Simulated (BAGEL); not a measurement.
# HF/3-21G (density fitting with qzvpp-jkfit) run of CHCl2F (dichlorofluoromethane)

Aim: the energy change on altering one bond length of CHCl2F (dichlorofluoromethane) at HF/3-21G (density fitting with qzvpp-jkfit), from 2 runs. 

Program for the calculation: BAGEL 1.2.2.

4 further runs of the same task are left out: 4 set aside as unsound or not needed.

**The experiment to reproduce.**

From NIST CCCBDB, for the gas: dipole moment 1.29 D.

The runs below are set against these values where they give the same quantity.

## 1. Starting point

CHCl2F has 5 atoms, charge 0, and is taken as a singlet. As SMILES, `FC(Cl)Cl`. The coordinates come from a PBE0-D4/def2-TZVP relaxation.

Bond lengths: F1–C2 1.340 Å, C2–Cl3 1.759 Å, C2–Cl4 1.759 Å, C2–H5 1.088 Å. Angles: F1–C2–Cl3 109.4°, F1–C2–Cl4 109.4°, Cl3–C2–Cl4 111.6°, F1–C2–H5 109.7°, Cl3–C2–H5 108.4°, Cl4–C2–H5 108.4°.

## 2. The energy at HF/3-21G (density fitting with qzvpp-jkfit)

Input file hf.json:

```json
{ "bagel" : [

{
  "title" : "molecule",
  "basis" : "3-21g",
  "df_basis" : "qzvpp-jkfit",
  "angstrom" : true,
  "geometry" : [
    { "atom" : "F", "xyz" : [   -0.590600,    0.132500,    1.230400 ] },
    { "atom" : "C", "xyz" : [    0.006400,    0.099400,    0.030700 ] },
    { "atom" : "Cl", "xyz" : [    1.459900,   -0.886800,    0.126900 ] },
    { "atom" : "Cl", "xyz" : [   -1.120400,   -0.525200,   -1.167100 ] },
    { "atom" : "H", "xyz" : [    0.294600,    1.106400,   -0.262500 ] }
  ]
},
{ "title" : "hf" },
{ "title" : "print", "file" : "orbitals.molden", "orbitals" : true }

]}
```

Started as:

```bash
$ BAGEL_NUM_THREADS=1 BAGEL hf.json > hf.out
```

Log:

```text
* using 1 threads per process

  ===============================================================
  ===============================================================

  *** Geometry ***

  { "atom" : "F", "xyz" : [     -1.116072,      0.250389,      2.325119 ] },
  { "atom" : "C", "xyz" : [      0.012094,      0.187839,      0.058015 ] },
  { "atom" : "Cl", "xyz" : [      2.758811,     -1.675809,      0.239806 ] },
  { "atom" : "Cl", "xyz" : [     -2.117249,     -0.992484,     -2.205499 ] },
  { "atom" : "H", "xyz" : [      0.556713,      2.090793,     -0.496053 ] },

  Number of auxiliary basis functions:      426

  Since a DF basis is specified, we compute 2- and 3-index integrals:
    o Being stored without compression. Storage requirement is 0.007 GB

  Number of basis functions:       46
  Number of electrons      :       50

    * METHOD: MOLECULE                             0.11

  *** RHF ***

  === Nuclear Repulsion ===
   211.9542605243

      * DIIS with orbital gradients will be used.

  === RHF iteration (3-21g) ===
      0      -1051.54606828          0.02600846           0.03
      1      -1051.64252721          0.01664614           0.03
      2      -1051.68366444          0.00138452           0.03
      3      -1051.68465398          0.00030285           0.03
      4      -1051.68470313          0.00013688           0.03
      5      -1051.68470996          0.00002456           0.03
      6      -1051.68471038          0.00000575           0.03
      7      -1051.68471040          0.00000166           0.03
      8      -1051.68471040          0.00000044           0.03
      9      -1051.68471040          0.00000015           0.03
     10      -1051.68471040          0.00000004           0.03
     11      -1051.68471040          0.00000001           0.03
     12      -1051.68471040          0.00000000           0.03
    * SCF iteration converged.

    * Permanent dipole moment:
           (   -0.228835,    -0.637454,     0.278180) a.u.

    * METHOD: HF                                   0.45

    * METHOD: PRINT                                0.00

  ===============================================================
```

It took 0.72 s on 1 thread of Arm Neoverse V2, shared host.

## 3. The distorted shape at the same level

Input file input.json:

```json
{ "bagel": [

{
  "title": "molecule",
  "basis": "3-21g",
  "df_basis": "qzvpp-jkfit",
  "angstrom": true,
  "geometry": [
    { "atom": "F", "xyz": [      -0.889116,       0.149051,       1.830283 ] },
    { "atom": "C", "xyz": [       0.006400,       0.099400,       0.030700 ] },
    { "atom": "Cl", "xyz": [       1.459900,      -0.886800,       0.126900 ] },
    { "atom": "Cl", "xyz": [      -1.120400,      -0.525200,      -1.167100 ] },
    { "atom": "H", "xyz": [       0.294600,       1.106400,      -0.262500 ] }
  ]
},

{ "title": "hf" },

{ "title": "print", "file": "orbitals.molden", "orbitals": true }

]}
```

Started as:

```bash
$ BAGEL_NUM_THREADS=1 BAGEL input.json > input.out
```

Log:

```text
* using 1 threads per process

  ===============================================================
  ===============================================================

  *** Geometry ***

  { "atom" : "F", "xyz" : [     -1.680186,      0.281666,      3.458734 ] },
  { "atom" : "C", "xyz" : [      0.012094,      0.187839,      0.058015 ] },
  { "atom" : "Cl", "xyz" : [      2.758811,     -1.675809,      0.239806 ] },
  { "atom" : "Cl", "xyz" : [     -2.117249,     -0.992484,     -2.205499 ] },
  { "atom" : "H", "xyz" : [      0.556713,      2.090793,     -0.496053 ] },

  Number of auxiliary basis functions:      426

  Since a DF basis is specified, we compute 2- and 3-index integrals:
    o Being stored without compression. Storage requirement is 0.007 GB

  Number of basis functions:       46
  Number of electrons      :       50

    * METHOD: MOLECULE                             0.11

  *** RHF ***

  === Nuclear Repulsion ===
   193.1490955546

      * DIIS with orbital gradients will be used.

  === RHF iteration (3-21g) ===
      0      -1051.26988630          0.03375864           0.03
      1      -1051.29403065          0.03980260           0.03
      2      -1051.55564560          0.00294826           0.03
      3      -1051.56002673          0.00116221           0.03
      4      -1051.56073459          0.00043481           0.03
      5      -1051.56081190          0.00009753           0.03
      6      -1051.56081825          0.00002811           0.03
      7      -1051.56081888          0.00001031           0.03
      8      -1051.56081898          0.00000580           0.03
      9      -1051.56081902          0.00000304           0.03
     10      -1051.56081903          0.00000166           0.03
     11      -1051.56081903          0.00000060           0.03
     12      -1051.56081903          0.00000012           0.03
     13      -1051.56081903          0.00000004           0.03
     14      -1051.56081903          0.00000002           0.03
     15      -1051.56081903          0.00000001           0.03
    * SCF iteration converged.

    * Permanent dipole moment:
           (   -0.571595,    -0.462190,     1.010633) a.u.

    * METHOD: HF                                   0.54

    * METHOD: PRINT                                0.00

  ===============================================================
```

Wall time 0.8 s (1 thread of Arm Neoverse V2, shared host).

## 4. Outcome

Level: HF/3-21G (density fitting with qzvpp-jkfit).

| quantity | value |
| --- | --- |
| first shape: total energy | -1051.68471 Eh |
| first shape: dipole moment | 1.86 D |
| first shape: HOMO energy | -12.78 eV |
| first shape: LUMO energy | 3.77 eV |
| first shape: HOMO–LUMO gap | 16.55 eV |
| distorted shape: total energy | -1051.56082 Eh |
| distorted shape: dipole moment | 3.18 D |
| distorted shape: HOMO energy | -12.52 eV |
| distorted shape: LUMO energy | 0.83 eV |
| distorted shape: HOMO–LUMO gap | 13.35 eV |
| energy change with the F1–C2 bond stretched from 1.340 to 2.011 Å | 3.371 eV |

In words: With the F1–C2 bond stretched from 1.340 to 2.011 Å the energy rises by 3.37 eV (78 kcal/mol). The first shape isn't relaxed at this level, so the change isn't measured from a minimum. The measured dipole moment is 1.29 D (NIST CCCBDB); the computed value is 0.57 D (44 %) too high.
